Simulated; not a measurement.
**AlB− (quartet): one geometry, many settings at distance B1–Al2 = 2.806 Å**

Aim: run AlB− (quartet) at one geometry under a spread of methods and options, and see what each costs and gives.

Computed with an electronic-structure code, Gaussian basis. Level: the settings change from run to run.

20 further runs of the same task are left out: 2 for a mislabelled method, 16 that didn't finish, 2 set aside as unsound or not needed.

### Step 1. The geometry

The geometry derives from a PBE0/def2-TZVPD stationary point (not a proven minimum). One bond is set to the value named and the two fragments are kept rigid.

2 atoms, charge -1, spin multiplicity 4.

Atoms are counted from 1 here; the program's logs count them from 0.

No contacts short enough for the rule that draws bonds.

As a file:

```xyz
2
AlB
B     0.00000    0.00000    0.00000
Al    0.00000    0.00000    2.80600
```

### Step 2. CCSDT(Q)/B on UHF/6-31++G**

Input file in.yaml:

```yaml
crystal:
  periodic: [false, false, false]
  atoms:
    - {symbol: B, position_ang: [0.000000, 0.000000, 0.000000]}
    - {symbol: Al, position_ang: [0.000000, 0.000000, 2.806000]}
basis:
  gaussian: {orbitals: "6-31++G**"}
total_charge: -1
magnetization: {spin_polarized: true, initial_magnetization: 3}
hamiltonian: {pseudopotentials: {relativity: none}}
correlation: {method: ccsdt_q_b, electrons: outside_noble_gas}
output: {forces: true}
```

Started as:

```console
$ dft run in.yaml --threads 1 --pin off --events-out ev --progress --plain --max-ram 2393MiB
```

Standard output:

```text
Functional definition: HF
  name "HF"
  cite "Fock, Z. Phys. 61, 126 (1930) doi:10.1007/BF01340294"
  parent pbe
  exchange = exact_x
  correlation = 0
632 factors; integrals over basis functions are off by at most 1.3e-7 eV
mean field evaluation 1: about -7248.5705 eV, gradient 6.1e0 eV
mean field evaluation 2: about -7248.5847 eV, gradient 6.1e0 eV
mean field evaluation 4: about -7249.4555 eV, gradient 1.7e0 eV
mean field evaluation 8: about -7249.5586 eV, gradient 4.3e-1 eV
mean field evaluation 16: about -7249.5758 eV, gradient 7.5e-2 eV
mean field evaluation 32: about -7249.8347 eV, gradient 1.5e-2 eV
mean field evaluation 64: about -7249.5782 eV, gradient 3.2e-5 eV
mean field evaluation 96: about -7249.3762 eV, gradient 1.7e-2 eV
mean field evaluation 128: about -7249.8347 eV, gradient 3.0e-6 eV
mean field evaluation 160: about -7249.6654 eV, gradient 1.1e0 eV
mean field evaluation 192: about -7249.8345 eV, gradient 1.0e-1 eV
mean field evaluation 224: about -7247.1814 eV, gradient 5.5e0 eV
mean field evaluation 256: about -7249.3609 eV, gradient 4.3e-1 eV
mean field evaluation 288: about -7249.8347 eV, gradient 8.3e-4 eV
mean field evaluation 320: about -7248.8306 eV, gradient 2.4e-1 eV
mean field evaluation 352: about -7247.6924 eV, gradient 1.2e0 eV
mean field evaluation 384: about -7248.0880 eV, gradient 8.1e-2 eV
mean field evaluation 416: about -7248.8860 eV, gradient 1.1e-2 eV
mean field evaluation 448: about -7247.9222 eV, gradient 2.8e0 eV
mean field evaluation 480: about -7247.7347 eV, gradient 7.0e-1 eV
mean field evaluation 512: about -7248.0901 eV, gradient 9.8e-3 eV
mean field evaluation 544: about -7247.2256 eV, gradient 1.5e-1 eV
mean field evaluation 576: about -7246.4806 eV, gradient 8.0e-1 eV
mean field evaluation 608: about -7246.5025 eV, gradient 4.5e-1 eV
mean field evaluation 640: about -7246.8890 eV, gradient 2.5e0 eV
mean field evaluation 672: about -7245.2332 eV, gradient 8.7e0 eV
mean field evaluation 704: about -7249.3528 eV, gradient 1.2e-1 eV
mean field evaluation 736: about -7247.4711 eV, gradient 2.8e-1 eV
mean field -7249.83474472 eV, -266.4265127540 hartree, gradient 8.2e-6 eV, S^2 3.768080; 22 other end points of the search recorded, 0 dependent functions left out
determinant -7249.83474472 eV, -266.4265127540 hartree, with singles and doubles -7253.22305004 eV, -266.5510306778 hartree
determinant -7249.57819290 eV, -266.4170846486 hartree, with singles and doubles -7253.24926790 eV, -266.5519941665 hartree
determinant -7249.37823247 eV, -266.4097362384 hartree, with singles and doubles -7252.45128164 eV, -266.5226687121 hartree
determinant -7248.88599395 eV, -266.3916468061 hartree, with singles and doubles -7252.03962291 eV, -266.5075405328 hartree
determinant -7248.09006949 eV, -266.3623971217 hartree, with singles and doubles -7251.35187215 eV, -266.4822661585 hartree
determinant -7247.55589815 eV, -266.3427666874 hartree, with singles and doubles -7250.91610487 eV, -266.4662520065 hartree
determinant -7247.23390939 eV, -266.3309338184 hartree, with singles and doubles -7250.67664935 eV, -266.4574521784 hartree
determinant -7246.70359240 eV, -266.3114450286 hartree, with singles and doubles -7249.99097022 eV, -266.4322539353 hartree
determinant -7249.83474472 eV, -266.4265127540 hartree, with singles and doubles -7253.23538467 eV, -266.5514839671 hartree
determinant -7249.57819290 eV, -266.4170846486 hartree, with singles and doubles -7253.24973729 eV, -266.5520114162 hartree
6 core orbitals not correlated: weight in the atoms' cores, before any rotation towards them, 1.000 or more for the frozen orbitals, at most 0.000 for the correlated occupied ones
reference -7249.57819290 eV, -266.4170846486 hartree; 5, 2 occupied and 31, 34 virtual orbitals, 632 factors
second order -2.79582226 eV of doubles, -0.00000000 eV of singles
cycle   1  -3.29562524 eV  change   -5.0e-1 eV  update   1.3e-1
cycle   2  -3.67936819 eV  change   -3.8e-1 eV  update   6.9e-2
cycle   3  -3.96237118 eV  change   -2.8e-1 eV  update   4.6e-2
cycle   4  -3.96636281 eV  change   -4.0e-3 eV  update   1.9e-2
cycle   5  -3.98612965 eV  change   -2.0e-2 eV  update   1.4e-2
cycle   6  -3.99641130 eV  change   -1.0e-2 eV  update   6.1e-3
cycle   7  -3.98840047 eV  change    8.0e-3 eV  update   2.8e-3
cycle   8  -3.98776140 eV  change    6.4e-4 eV  update   1.3e-3
cycle   9  -3.98986489 eV  change   -2.1e-3 eV  update   6.1e-4
cycle  10  -3.98958127 eV  change    2.8e-4 eV  update   3.2e-4
cycle  11  -3.98946180 eV  change    1.2e-4 eV  update   1.8e-4
cycle  12  -3.98960945 eV  change   -1.5e-4 eV  update   8.1e-5
cycle  13  -3.98963210 eV  change   -2.3e-5 eV  update   4.6e-5
cycle  14  -3.98968986 eV  change   -5.8e-5 eV  update   2.5e-5
cycle  15  -3.98968212 eV  change    7.7e-6 eV  update   1.1e-5
cycle  16  -3.98966920 eV  change    1.3e-5 eV  update   5.7e-6
cycle  17  -3.98967037 eV  change   -1.2e-6 eV  update   2.8e-6
cycle  18  -3.98967170 eV  change   -1.3e-6 eV  update   1.5e-6
cycle  19  -3.98967301 eV  change   -1.3e-6 eV  update   8.2e-7
cycle  20  -3.98967413 eV  change   -1.1e-6 eV  update   5.1e-7
cycle  21  -3.98967383 eV  change    3.0e-7 eV  update   3.0e-7
cycle  22  -3.98967336 eV  change    4.7e-7 eV  update   1.8e-7
perturbative correction -0.02591246 eV, -0.0009522655 hartree
the calculation of the forces begins
Total energy: -7253.59377873 eV, -266.5646547057 hartree
Atom 0 at     0.000000     0.000000     0.000000 Å, force    -0.000000    -0.000000     1.667155 eV/Å
Atom 1 at     0.000000     0.000000     2.806000 Å, force     0.000000     0.000000    -1.667155 eV/Å
Dipole moment:    -0.000000    -0.000000     0.674006 e Å
```

Wall time 71 s (1 thread of Arm Neoverse V1, shared host); peak memory 0.72 GiB.

From the report: ⟨S²⟩ of the determinant 3.762 (pure quartet: 3.75); correlation -4.0156 eV; T1 0.058; largest double amplitude 0.16.

### Step 3. CCSD(T) on ROHF/aug-cc-pVDZ

Input file in.yaml:

```yaml
crystal:
  periodic: [false, false, false]
  atoms:
    - {symbol: B, position_ang: [0.000000, 0.000000, 0.000000]}
    - {symbol: Al, position_ang: [0.000000, 0.000000, 2.806000]}
basis:
  gaussian: {orbitals: aug-cc-pVDZ, fitting: {mean_field: def2-universal-jkfit}}
total_charge: -1
magnetization: {spin_polarized: false, initial_magnetization: 3}
correlation: {method: ccsd_t, electrons: outside_noble_gas}
accuracy: high
output: {forces: true}
```

Launched as before.

Standard output:

```text
Functional definition: HF
  name "HF"
  cite "Fock, Z. Phys. 61, 126 (1930) doi:10.1007/BF01340294"
  parent pbe
  exchange = exact_x
  correlation = 0
203 factors; integrals over basis functions are off by at most 1.8e-1 eV
mean field evaluation 1: about -7242.7886 eV, gradient 1.5e1 eV
mean field evaluation 2: about -7242.5821 eV, gradient 2.8e1 eV
mean field evaluation 4: about -7249.6182 eV, gradient 6.4e0 eV
mean field evaluation 8: about -7250.1013 eV, gradient 3.2e-1 eV
mean field evaluation 16: about -7250.1128 eV, gradient 8.5e-3 eV
mean field evaluation 32: about -7250.0807 eV, gradient 6.5e-1 eV
mean field evaluation 64: about -7249.8417 eV, gradient 3.8e-2 eV
mean field evaluation 96: about -7250.0560 eV, gradient 2.5e0 eV
mean field evaluation 128: about -7246.5245 eV, gradient 7.4e0 eV
mean field evaluation 160: about -7249.4951 eV, gradient 2.7e0 eV
mean field evaluation 192: about -7248.7797 eV, gradient 7.5e-1 eV
mean field evaluation 224: about -7248.6443 eV, gradient 2.9e-1 eV
mean field evaluation 256: about -7248.8295 eV, gradient 2.9e0 eV
mean field evaluation 288: about -7249.0574 eV, gradient 2.3e0 eV
mean field evaluation 320: about -7248.5250 eV, gradient 3.1e-1 eV
mean field evaluation 352: about -7248.1378 eV, gradient 3.4e-4 eV
mean field evaluation 384: about -7247.6078 eV, gradient 2.3e-4 eV
mean field evaluation 416: about -7247.8744 eV, gradient 6.6e0 eV
mean field evaluation 448: about -7247.3877 eV, gradient 3.7e0 eV
mean field evaluation 480: about -7248.4186 eV, gradient 8.6e-1 eV
mean field evaluation 512: about -7247.5267 eV, gradient 3.6e0 eV
mean field evaluation 544: about -7247.5387 eV, gradient 4.4e0 eV
mean field evaluation 576: about -7249.0219 eV, gradient 2.6e-4 eV
mean field -7250.30512460 eV, -266.4437988959 hartree, gradient 2.2e-8 eV, S^2 3.750000; 22 other end points of the search recorded, 0 dependent functions left out
mean field evaluation 608: about -7249.6206 eV, gradient 3.8e0 eV
mean field evaluation 640: about -7250.0258 eV, gradient 7.6e-2 eV
determinant -7250.30512460 eV, -266.4437988959 hartree, with singles and doubles -7254.20777013 eV, -266.5872184736 hartree
determinant -7250.11283182 eV, -266.4367322665 hartree, with singles and doubles -7254.23012583 eV, -266.5880400305 hartree
determinant -7249.84177442 eV, -266.4267710906 hartree, with singles and doubles -7253.48611096 eV, -266.5606979885 hartree
determinant -7249.31111200 eV, -266.4072696065 hartree, with singles and doubles -7253.10531270 eV, -266.5467039104 hartree
determinant -7249.02190790 eV, -266.3966415518 hartree, with singles and doubles -7252.61280714 eV, -266.5286046650 hartree
determinant -7248.64354914 eV, -266.3827371239 hartree, with singles and doubles -7252.89216278 eV, -266.5388707954 hartree
determinant -7248.45731426 eV, -266.3758931183 hartree, with singles and doubles -7252.14565989 eV, -266.5114373202 hartree
determinant -7248.33313285 eV, -266.3713295357 hartree, with singles and doubles -7251.98188663 eV, -266.5054187637 hartree
determinant -7248.13780951 eV, -266.3641515353 hartree, with singles and doubles -7251.85196813 eV, -266.5006443469 hartree
determinant -7247.79382573 eV, -266.3515103644 hartree, with singles and doubles -7251.56775699 eV, -266.4901997802 hartree
determinant -7247.60784412 eV, -266.3446756662 hartree, with singles and doubles -7251.17189139 eV, -266.4756519878 hartree
determinant -7250.30512460 eV, -266.4437988959 hartree, with singles and doubles -7254.22127613 eV, -266.5877148101 hartree
determinant -7250.11283182 eV, -266.4367322665 hartree, with singles and doubles -7254.23135582 eV, -266.5880852319 hartree
6 core orbitals not correlated: weight in the atoms' cores, before any rotation towards them, 1.000 or more for the frozen orbitals, at most 0.000 for the correlated occupied ones
reference -7250.11283182 eV, -266.4367322665 hartree; 5, 2 occupied and 39, 42 virtual orbitals, 203 factors
second order -3.18248008 eV of doubles, -0.03084268 eV of singles
cycle   1  -4.11852505 eV  change   -1.0e-6 eV  update   3.1e-6
cycle   2  -4.11852653 eV  change   -1.5e-6 eV  update   2.1e-6
cycle   3  -4.11852617 eV  change    3.6e-7 eV  update   1.1e-6
cycle   4  -4.11852537 eV  change    8.0e-7 eV  update   4.3e-7
cycle   5  -4.11852493 eV  change    4.4e-7 eV  update   2.4e-7
cycle   6  -4.11852493 eV  change   -5.9e-9 eV  update   1.2e-7
cycle   7  -4.11852496 eV  change   -2.4e-8 eV  update   6.3e-8
cycle   8  -4.11852494 eV  change    1.5e-8 eV  update   4.3e-8
cycle   9  -4.11852491 eV  change    3.0e-8 eV  update   6.4e-8
cycle  10  -4.11852492 eV  change   -5.4e-9 eV  update   2.5e-8
cycle  11  -4.11852492 eV  change    1.4e-9 eV  update   1.0e-8
cycle  12  -4.11852492 eV  change   -2.5e-9 eV  update   4.7e-9
cycle  13  -4.11852492 eV  change  -6.2e-10 eV  update   2.7e-9
cycle  14  -4.11852492 eV  change  -7.3e-10 eV  update   1.5e-9
cycle  15  -4.11852492 eV  change  -6.0e-10 eV  update  7.2e-10
cycle  16  -4.11852492 eV  change  -1.5e-10 eV  update  2.8e-10
perturbative correction -0.30032582 eV, -0.0110367702 hartree
the calculation of the forces begins
Total energy: -7254.53168256 eV, -266.5991220359 hartree
Atom 0 at     0.000000     0.000000     0.000000 Å, force    -0.000000    -0.000000     1.637792 eV/Å
Atom 1 at     0.000000     0.000000     2.806000 Å, force     0.000000     0.000000    -1.637792 eV/Å
Dipole moment:     0.000000     0.000000     0.682067 e Å
```

It took 9 s on 1 thread of Arm Neoverse V1, shared host.

From the report: correlation -4.4189 eV; T1 0.052; largest double amplitude 0.06.

(Continued in part 2 of 2.)
